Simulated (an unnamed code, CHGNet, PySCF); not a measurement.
**Ladder of methods for the equilibrium lattice constant a of zinc-blende InSb**

Reference value: 6.468 Å (measured, static lattice: zero-point anharmonic expansion removed; as tabulated in Mejia-Rodriguez and Trickey (2018), arXiv:1807.09216).

Question: Put these levels in order of the equilibrium lattice constant a that they give for zinc-blende InSb, smallest first: CHGNet 0.3.0, MP2 (PySCF, with the In 4d shell left out of the correlation), r²SCAN+rVV10 (unnamed code).

Answer: r²SCAN+rVV10 (6.521 Å), MP2 (6.567 Å), CHGNet 0.3.0 (6.644 Å)

Errors against the reference: CHGNet 0.3.0 +2.72 %, r²SCAN+rVV10 +0.82 %, MP2 +1.53 %.

A ± on a computed value is a rough bar: the spread of its extrapolation, a floor set from checks against published values, or a statistical error. The unnamed code's density-functional and Hartree–Fock values are scalar-relativistic unless marked +SOC, with PAW data made under PBE.

Machine-learned potentials (CHGNet 0.3.0) are trained on DFT data: a solid inside that data is no test of them.

Differences are worked out from the printed values.
